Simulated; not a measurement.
A calculation on rock-salt YN returned lattice constant a 4.906 Å, bulk modulus 159 GPa, zone-centre TO phonon frequency 172 cm⁻¹, elastic constant C11 313 GPa, elastic constant C44 124 GPa, Voigt–Reuss–Hill shear modulus 121 GPa.

For reference: lattice constant a 4.877 Å (measured, temperature not stated, not corrected to a static lattice; as tabulated in Soto et al. (2007), arXiv:cond-mat/0703568).

Question: Which level of theory produced these numbers?
A. HSE06
B. PBE
C. PBE0
D. Hartree–Fock

Answer: B, PBE

The others give: HSE06 4.882 Å, 172 GPa, 201 cm⁻¹, 335 GPa, 136 GPa, 131 GPa; PBE0 4.883 Å, 173 GPa, 202 cm⁻¹, 336 GPa, 137 GPa, 131 GPa; Hartree–Fock 4.961 Å, 171 GPa, 253 cm⁻¹, 310 GPa, 155 GPa, 132 GPa.

Unless a cell is named, each level is at its own relaxed cell (Hartree–Fock 15.27, HSE06 14.54, PBE 14.76, PBE0 14.55 Å³/atom).

The program's density-functional and Hartree–Fock values are scalar-relativistic unless marked +SOC, with PAW data made under PBE.
